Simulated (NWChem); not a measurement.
# HNCO (isocyanic acid) at 6 levels

Aim: a comparison of 6 runs (BLYP/def2-TZVPP, M06-L/def2-TZVPP, PBE/def2-TZVPP, SVWN5/def2-TZVPP, CCSD/def2-TZVPP, CCSD(T)/def2-TZVPP) of HNCO (isocyanic acid). 

Program for the calculation: NWChem 7.3.0.

**What is known from experiment.**

Double ionization of gaseous HNCO, studied in an effusive jet by photoelectron–photoelectron coincidence at a photon energy of 40.8 eV, sets in at 32.2 ± 0.2 eV and peaks at 32.8 ± 0.3 eV [1]. The peak is reported as the vertical energy, and is therefore the figure to set beside a calculation at the neutral geometry. With the help of a calculation, the band is assigned to the ³A″ ground state of HNCO²⁺, formed by removing one electron each from the 2a″ and 9a′ orbitals [1]. The vertical triple ionization energy is 65 ± 1 eV, derived from spectral onsets in multi-electron coincidence measurements involving C 1s hole and core–valence states [1].

Infrared bands of the monomer isolated in solid argon at 10 K lie at 3511.5 cm⁻¹ (N–H stretch, in a region containing a Fermi resonance doublet), 770.0 cm⁻¹ (HNC bend) and 573.5 cm⁻¹ (NCO bend) [4]. The antisymmetric NCO stretch is at 2259.0 cm⁻¹ [3][4]. For the N–H stretch, anharmonicity places the observed fundamental well below the harmonic frequency, and the argon matrix lowers it by roughly a further 30 cm⁻¹ from the gas-phase position.

A pure HNCO multilayer on gold at 17 K, examined by reflection–absorption infrared spectroscopy, absorbs at 2240 cm⁻¹ (N=C=O asymmetric stretch) and at 3231, 3362 and 3554 cm⁻¹, all three assigned to N–H stretching [2]. These bands belong to the molecular solid and not to the free molecule; hydrogen bonding probably accounts for the two lower N–H positions. The 3554 cm⁻¹ band lies above that of the argon-isolated monomer, which is unusual for a hydrogen-bonded N–H stretch and makes its assignment doubtful.

Sources

[1] "Double and triple ionization of isocyanic acid" (2019, arXiv:1908.11441)
[2] "Hydrogenation at low temperatures does not always lead to saturation: the case of HNCO" (2015, arXiv:1502.03282)
[3] "Structure and IR Spectroscopic Properties of HNCO Complexes with SO2 Isolated in Solid Argon" (2021, doi:10.3390/molecules26216441)
[4] "Experimental FTIR-MI and Theoretical Studies of Isocyanic Acid Aggregates" (2023, doi:10.3390/molecules28031430)

The runs below aren't set against these values.

### Step 1. Starting point

The species is HNCO (4 atoms), meant as a singlet with charge 0. SMILES: `N=C=O`. The N1–H4 distance was set to 2.209 Å, away from the relaxed value. At this shape a bond of the SMILES string is far longer than usual.

Bond lengths: N1–C2 1.208 Å, C2–O3 1.161 Å. Angles: N1–C2–O3 173.0°.

### Step 2. The energy at BLYP/def2-TZVPP (run 1)

Contents of a.nw:

```
start a
memory stack 880 mb heap 220 mb global 1100 mb
geometry noautosym nocenter noautoz
   N       -0.591815      -0.361520      -0.921087
   C       -1.559115       0.190080      -0.452087
   O       -2.558615       0.674480      -0.115087
   H        1.419000      -0.415200      -0.007200
end
basis "ao basis" spherical bse
   * library def2-TZVPP
end
dft
   xc becke88 lyp
   grid fine
   convergence energy 1e-08
   iterations 100
   mulliken
   print medium
end
task dft
```

The run is started by

```sh
$ nwchem a.nw > a.out
```

Log:

```text
[...]
          Wavefunction type:  closed shell.
          No. of atoms     :     4
          No. of electrons :    22
[...]
          Charge           :     0
          Spin multiplicity:     1
[...]
          AO basis - number of functions:   107
[...]
              XC Information
              --------------
                    Becke 1988 Exchange Functional  1.000
              Lee-Yang-Parr Correlation Functional  1.000
[...]
 d= 0,ls=0.0,diis     1   -168.3599840662 -2.25D+02  1.77D-02  1.17D+00     1.0
[...]
 d= 0,ls=0.5,diis    94   -168.5599220023 -9.39D-09  3.23D-07  1.57D-07    74.8
         Total DFT energy =     -168.559922010256
      One electron energy =     -340.964996965054
           Coulomb energy =      136.930968039085
    Exchange-Corr. energy =      -21.073261912523
 Nuclear repulsion energy =       56.547368828236
[...]
      Total Density - Mulliken Population Analysis
     ---------------------------------------------
    Atom       Charge   Shell Charges
 -----------   ------   -------------------------------------------------------
    1 N    7     7.22   0.82  1.15  0.63  0.83  0.33  1.45  1.28  0.70  0.01  0.02  0.00
    2 C    6     5.84   0.86  1.11  0.60  0.41  0.01  1.35  1.04  0.26  0.05  0.12  0.03
    3 O    8     8.12   0.79  1.17  0.63  0.88  0.32  1.91  1.68  0.71  0.00  0.02  0.00
    4 H    1     0.83   0.14  0.36  0.32  0.00  0.00  0.00
[...]
```

Wall time 76 s (1 thread of AMD EPYC 9R45 (Zen 5), shared host); peak memory 0.12 GiB.

### Step 3. The energy at M06-L/def2-TZVPP (run 2)

Contents of calc.nw:

```
start calc
memory stack 880 mb heap 220 mb global 1100 mb
charge 0
geometry units atomic noautosym nocenter noautoz
  N     -1.11836827    -0.68317379    -1.74060217
  C     -2.94630035     0.35919914    -0.85432061
  O     -4.83508161     1.27458248    -0.21748291
  H      2.68152137    -0.78461429    -0.01360603
end
basis spherical bse
  * library def2-TZVPP
end
dft
  xc m06-l
  grid fine
  convergence energy 1e-08
  maxiter 100
  mulliken
end
task dft energy
```

The run is started by

```sh
$ nwchem calc.nw > calc.out
```

Log:

```text
[...]
          Wavefunction type:  closed shell.
          No. of atoms     :     4
          No. of electrons :    22
[...]
          Charge           :     0
          Spin multiplicity:     1
[...]
          AO basis - number of functions:   107
[...]
              XC Information
              --------------
                        M06-L Method XC Functional
                         M06-L Exchange Functional  1.000
                       M06-L Correlation Potential  1.000
[...]
 d= 0,ls=0.0,diis     1   -168.3840951238 -2.25D+02  1.70D-02  8.19D-01     1.1
[...]
 d= 0,ls=0.5,diis    83   -168.5511139676 -8.72D-09  3.23D-07  1.24D-07    75.0
         Total DFT energy =     -168.551113974751
      One electron energy =     -341.061673462367
           Coulomb energy =      137.050641381440
    Exchange-Corr. energy =      -21.087446627491
 Nuclear repulsion energy =       56.547364733667
[...]
      Total Density - Mulliken Population Analysis
     ---------------------------------------------
    Atom       Charge   Shell Charges
 -----------   ------   -------------------------------------------------------
    1 N    7     7.55   0.82  1.15  0.62  0.97  0.46  1.39  1.41  0.69  0.01  0.03  0.00
    2 C    6     5.27   0.86  1.11  0.60  0.21 -0.04  1.29  1.02  0.07  0.05  0.08  0.03
    3 O    8     8.36   0.79  1.18  0.62  0.99  0.43  1.85  1.83  0.64  0.00  0.02  0.00
    4 H    1     0.81   0.13  0.39  0.28  0.00  0.00  0.00
[...]
```

Wall time 77 s (1 thread of AMD EPYC 9R45 (Zen 5), shared host); peak memory 0.12 GiB.

Runs 3 to 5 aren't shown in full; the table further down has their settings and results.

### Step 4. The energy at CCSD(T)/def2-TZVPP (run 6)

Contents of calc.nw:

```
start calc
memory 2200 mb

geometry noautosym nocenter noautoz
  N    -0.591815   -0.361520   -0.921087
  C    -1.559115    0.190080   -0.452087
  O    -2.558615    0.674480   -0.115087
  H     1.419000   -0.415200   -0.007200
end

basis "ao basis" spherical bse
  * library def2-TZVPP
end

scf
  thresh 1e-08
  maxiter 80
end

ccsd
  freeze core 3
  maxiter 60
end

task ccsd(t) energy
```

The run is started by

```sh
$ nwchem calc.nw > calc.out
```

Log:

```text
[...]
  functions       =   107
[...]
  wavefunction    = RHF
[...]
         Total SCF energy =   -167.601804093799
      One-electron energy =   -340.679712894495
      Two-electron energy =    116.530539972460
 Nuclear repulsion energy =     56.547368828236
        Time for solution =     12.4s
[...]
 Total MP2 energy:           -168.212800191882366
[...]
             energy      energy      error      ampl     ampl      Block
                                                time     time      time
[...]
 Total CCSD energy:           -168.218655196961379
[...]
 Total CCSD+T(CCSD) energy:           -168.266403847556376
[...]
 Total CCSD(T) energy:                -168.264762190375563
[...]
```

It took 2.8 min on 1 thread of AMD EPYC 9R45 (Zen 5), shared host; peak memory 0.3 GiB.

### Step 5. Overview of the runs

```csv
run,level,integration grid,iteration cap,energy (Eh),dipole moment (D),HOMO energy (eV),LUMO energy (eV),wall time
1,BLYP/def2-TZVPP,fine,100,-168.559922,2.02,-7.07,-6.45,76 s
2,M06-L/def2-TZVPP,fine,100,-168.551114,2.06,-7.36,-6.43,77 s
3,PBE/def2-TZVPP,fine,100,-168.396894,2.17,-7.12,-6.52,80 s
4,SVWN5/def2-TZVPP,fine,100,-167.257514,2.62,-7.22,-6.60,61 s
5,CCSD/def2-TZVPP,–,80,-168.218655,–,–,–,2.5 min
6,CCSD(T)/def2-TZVPP,–,80,-168.264762,–,-10.95,-2.91,2.8 min
```

### Step 6. Results

| quantity | value |
| --- | --- |
| run 6: total energy | -168.26476 Eh |
| run 6: HOMO energy (Hartree–Fock orbitals) | -10.95 eV |
| run 6: LUMO energy (Hartree–Fock orbitals) | -2.91 eV |
| run 6: HOMO–LUMO gap (Hartree–Fock orbitals) | 8.04 eV |
| run 6: correlation energy (3 core orbitals frozen) | -663.0 mEh |
| run 6: (T) correction | -46.11 mEh |

What this shows: Over runs 1, 2, 3, 4 the dipole moment (its size) runs from 2.02 D (BLYP/def2-TZVPP) to 2.62 D (SVWN5/def2-TZVPP). Over runs 1, 2, 3, 4 the HOMO–LUMO gap runs from 0.61 eV (PBE/def2-TZVPP) to 0.93 eV (M06-L/def2-TZVPP). Totals of different functionals can't be ranked against each other. In runs 1, 2, 3, 4, 5, 6 a closed-shell determinant meets a far-stretched bond, which it describes badly. All runs together took 10 min, the longest 2.8 min.
